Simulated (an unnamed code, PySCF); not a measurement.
Species: SiH₄, charge 0, singlet. SiH4 (silane, SMILES [SiH4]).
B3LYP-D3(BJ)/def2-TZVP minimum from the unnamed code:
```
Si
H 1 1.4803
H 1 1.4803 2 109.47
H 1 1.4803 2 109.47 3 -120.00
H 1 1.4803 2 109.47 4 -120.00
```
Charge 0, spin multiplicity 1.

Total energies in hartree (unnamed code). Open shells are spin-unrestricted; no spin-orbit coupling. Cores are frozen in correlated methods. No relativity. For partners of very few electrons the exact lower level stands in for a higher one.

| species | HF/cc-pV(T+d)Z | CCSD(T)/cc-pV(T+d)Z | HF/cc-pV(Q+d)Z | CCSD(T)/cc-pV(Q+d)Z | CCSDT(Q)/cc-pV(T+d)Z |
|---|---|---|---|---|---|
| 1: SiH4 (silane, SMILES [SiH4]) | -291.26356 | -291.44012 | -291.26757 | -291.45224 | -291.44094 |
| 2: Si (triplet) | -288.85649 | -288.93344 | -288.85845 | -288.93781 | -288.93426 |
| 3: H (doublet) | -0.49981 | -0.49981 | -0.49995 | -0.49995 | -0.49981 |

Problem. Work out the enthalpy of formation at 298 K (by atomisation, with ideal-gas terms from PySCF's Hessian at B3LYP-D3(BJ)/def2-TZVP and the atoms' measured values of the G2/97 table; no spin-orbit terms) in kJ/mol: take Hartree-Fock from cc-pV(Q+d)Z, extrapolate the CCSD(T) correlation energy as X^-3 (X = 3, 4), and add CCSDT(Q) - CCSD(T) in cc-pV(T+d)Z. The further terms named in the bracket sum to +0.52654 hartree. 1 hartree = 2625.5 kJ/mol.

Solution. 
Species 1: correlation (64·(-0.18467) - 27·(-0.17656))/37 = -0.19059; step -0.00082; E1 = -291.26757 + (-0.19059) + (-0.00082) = -291.45898
Species 2: correlation (64·(-0.07936) - 27·(-0.07695))/37 = -0.08112; step -0.00082; E2 = -288.85845 + (-0.08112) + (-0.00082) = -288.94039
Species 3: correlation (64·(0.00000) - 27·(0.00000))/37 = 0.00000; step +0.00000; E3 = -0.49995 + (0.00000) + (+0.00000) = -0.49995
+1·E1 -1·E2 -4·E3 +0.52654 = 0.00775 hartree = 20.3 kJ/mol. Measured: 8.2 kcal/mol, 34.3 kJ/mol (G2/97 table in ASE (Curtiss et al.)); atomic spin-orbit terms, which the calculations lack, would raise the computed values. The composite differs from it by -14.0 kJ/mol; core, relativistic and spin-orbit terms are not in it. Silane is a rigid closed-shell molecule, so no other conformer explains the gap. Part of it may come from the measured heat of formation of the silicon atom, which is uncertain and enters the result in full, or from the table's value for silane.
